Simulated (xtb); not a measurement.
xtb input (GFN2-xTB) for H2S as a triplet (its ground state is a closed-shell singlet). One S–H bond breaks during the optimisation, so the frequencies and thermochemistry are those of a loose HS···H complex:

```bash
xtb mol.xyz --gfn 2 --ohess tight --chrg 0 --uhf 2
```
mol.xyz:
```
3

S     -0.07290077     0.63635341     0.03514494
H     -0.94119678    -0.38054734     0.02803470
H      0.98644172    -0.21893860     0.02122051
```

Output:

```
-----------------------------------------------------------
     |                   =====================                   |
     |                           x T B                           |
     |                   =====================                   |
     |                         S. Grimme                         |
     |          Mulliken Center for Theoretical Chemistry        |
     |                    University of Bonn                     |
      -----------------------------------------------------------

   xtb is free software: you can redistribute it and/or modify it under
   the terms of the GNU Lesser General Public License as published by
   the Free Software Foundation, either version 3 of the License, or
   (at your option) any later version.

   xtb is distributed in the hope that it will be useful,
   but WITHOUT ANY WARRANTY; without even the implied warranty of
   MERCHANTABILITY or FITNESS FOR A PARTICULAR PURPOSE.  See the
   GNU Lesser General Public License for more details.

   Cite this work as:
   * C. Bannwarth, E. Caldeweyher, S. Ehlert, A. Hansen, P. Pracht,
     J. Seibert, S. Spicher, S. Grimme, WIREs Comput. Mol. Sci., 2020, 11,
     e01493. DOI: 10.1002/wcms.1493

   for GFN2-xTB:
   * C. Bannwarth, S. Ehlert and S. Grimme., J. Chem. Theory Comput., 2019,
     15, 1652-1671. DOI: 10.1021/acs.jctc.8b01176
   for GFN1-xTB:
   * S. Grimme, C. Bannwarth, P. Shushkov, J. Chem. Theory Comput., 2017,
     13, 1989-2009. DOI: 10.1021/acs.jctc.7b00118
   for GFN0-xTB:
   * P. Pracht, E. Caldeweyher, S. Ehlert, S. Grimme, ChemRxiv, 2019, preprint.
     DOI: 10.26434/chemrxiv.8326202.v1
   for GFN-FF:
   * S. Spicher and S. Grimme, Angew. Chem. Int. Ed., 2020, 59, 15665-15673.
     DOI: 10.1002/anie.202004239

   for ALPB and GBSA implicit solvation:
   * S. Ehlert, M. Stahn, S. Spicher, S. Grimme, J. Chem. Theory Comput.,
     2021, 17, 4250-4261. DOI: 10.1021/acs.jctc.1c00471

   for ddCOSMO and CPCM-X implicit solvation:
   * M. Stahn, S. Ehlert, S. Grimme, J. Phys. Chem. A,
     2023, XX, XXXX-XXXX. DOI: 10.1021/acs.jpca.3c04382

   for DFT-D4:
   * E. Caldeweyher, C. Bannwarth and S. Grimme, J. Chem. Phys., 2017,
     147, 034112. DOI: 10.1063/1.4993215
   * E. Caldeweyher, S. Ehlert, A. Hansen, H. Neugebauer, S. Spicher,
     C. Bannwarth and S. Grimme, J. Chem. Phys., 2019, 150, 154122.
     DOI: 10.1063/1.5090222
   * E. Caldeweyher, J.-M. Mewes, S. Ehlert and S. Grimme, Phys. Chem. Chem. Phys.
     2020, 22, 8499-8512. DOI: 10.1039/D0CP00502A

   for sTDA-xTB:
   * S. Grimme and C. Bannwarth, J. Chem. Phys., 2016, 145, 054103.
     DOI: 10.1063/1.4959605

   in the mass-spec context:
   * V. Asgeirsson, C. Bauer and S. Grimme, Chem. Sci., 2017, 8, 4879.
[...]
   full:       -0.566      -0.308      -0.001       1.637
molecular quadrupole (traceless):
                xx          xy          yy          xz          yz          zz
Molecule has the following symmetry elements: (sigma)
It seems to be the Cs point group
 q only:       -0.099       0.973      -0.145      -0.033      -0.021       0.244
  q+dip:        0.134       1.265      -0.384      -0.031      -0.037       0.250
   full:       -0.087       1.428      -0.339      -0.027      -0.039       0.427

           -------------------------------------------------
          |                Geometry Summary                 |
           -------------------------------------------------

      molecular mass/u    :       34.0806689
   center of mass at/Å    :       -0.4649259       0.8180675       0.0388446
  moments of inertia/u·Å² :        0.1626352E+01   0.5966273E+01   0.7592626E+01
rotational constants/cm⁻¹ :        0.1036530E+02   0.2825488E+01   0.2220264E+01

 * 1 selected distances

     #   Z          #   Z                                           value/Å
     1  16 S        2   1 H                                       1.3316039 (max)

 * 1 distinct bonds (by element types)

   Z      Z             #   av. dist./Å        max./Å        min./Å
   1 H   16 S           1     1.3316039     1.3316039     1.3316039

           -------------------------------------------------
          |               Frequency Printout                |
           -------------------------------------------------
 projected vibrational frequencies (cm⁻¹)
eigval :       -0.00    -0.00     0.00     0.00     0.00     0.00
eigval :      249.32   461.09  2454.32
 reduced masses (amu)
   1: 19.59   2:  1.14   3: 32.06   4: 30.15   5: 12.66   6:  1.01   7:  1.87   8:  1.81
   9:  1.96
 IR intensities (km·mol⁻¹)
   1:  3.32   2: 53.56   3:  0.61   4:  0.52   5: 11.37   6:  7.85   7: 46.17   8: 30.28
   9:107.64
 Raman intensities (Ä⁴*amu⁻¹)
   1:  0.00   2:  0.00   3:  0.00   4:  0.00   5:  0.00   6:  0.00   7:  0.00   8:  0.00
   9:  0.00
 output can be read by thermo (or use thermo option).
 writing <g98.out> molden fake output.
 recommended (thermochemical) frequency scaling factor: 1.0
           -------------------------------------------------
          |             Thermodynamic Functions             |
           -------------------------------------------------

cs  symmetry found (for desy threshold:  0.10E+00) used in thermo

          ...................................................
          :                      SETUP                      :
          :.................................................:
          :  # frequencies                           3      :
          :  # imaginary freq.                       0      :
          :  linear?                             false      :
          :  only rotor calc.                    false      :
          :  symmetry                               cs      :
          :  rotational number                       1      :
          :  scaling factor                  1.0000000      :
          :  rotor cutoff                   50.0000000 cm⁻¹ :
          :  imag. cutoff                  -20.0000000 cm⁻¹ :
          :.................................................:

    mode    ω/cm⁻¹     T·S(HO)/kcal·mol⁻¹    T·S(FR)/kcal·mol⁻¹   T·S(vib)
   ------------------------------------------------------------------------
       1    249.32    -0.51740 ( 99.84%)    -0.57664 (  0.16%)    -0.51750
   ------------------------------------------------------------------------

   temp. (K)  partition function   enthalpy   heat capacity  entropy
                                   cal/mol     cal/K/mol   cal/K/mol   J/K/mol
 298.15  VIB   1.60                  465.645      3.101      2.499
         ROT   656.                  888.752      2.981     15.870
         INT  0.105E+04             1354.398      6.082     18.369
         TR   0.192E+27             1481.254      4.968     36.493
         TOT                        2835.6515    11.0501    54.8614   229.5401

       T/K    H(0)-H(T)+PV         H(T)/Eh          T*S/Eh         G(T)/Eh
   ------------------------------------------------------------------------
    298.15    0.451890E-02    0.117287E-01    0.260664E-01   -0.143377E-01
   ------------------------------------------------------------------------
Note: The following floating-point exceptions are signalling: IEEE_DENORMAL
normal termination of xtb

         :::::::::::::::::::::::::::::::::::::::::::::::::::::
         ::                  THERMODYNAMIC                  ::
         :::::::::::::::::::::::::::::::::::::::::::::::::::::
         :: total free energy          -4.113933085800 Eh   ::
         ::.................................................::
         :: total energy               -4.099595349626 Eh   ::
         :: zero point energy           0.007209783779 Eh   ::
         :: G(RRHO) w/o ZPVE           -0.021547519952 Eh   ::
         :: G(RRHO) contrib.           -0.014337736173 Eh   ::
         :::::::::::::::::::::::::::::::::::::::::::::::::::::

optimized geometry written to: xtbopt.xyz

           -------------------------------------------------
          | TOTAL ENERGY               -4.099595349626 Eh   |
          | TOTAL ENTHALPY             -4.087866667587 Eh   |
          | TOTAL FREE ENERGY          -4.113933085800 Eh   |
          | GRADIENT NORM               0.000006851168 Eh/α |
          | HOMO-LUMO GAP               4.893953727688 eV   |
           -------------------------------------------------

------------------------------------------------------------------------
------------------------------------------------------------------------
 total:
 SCF:
 ANC optimizer:
 analytical hessian:
```
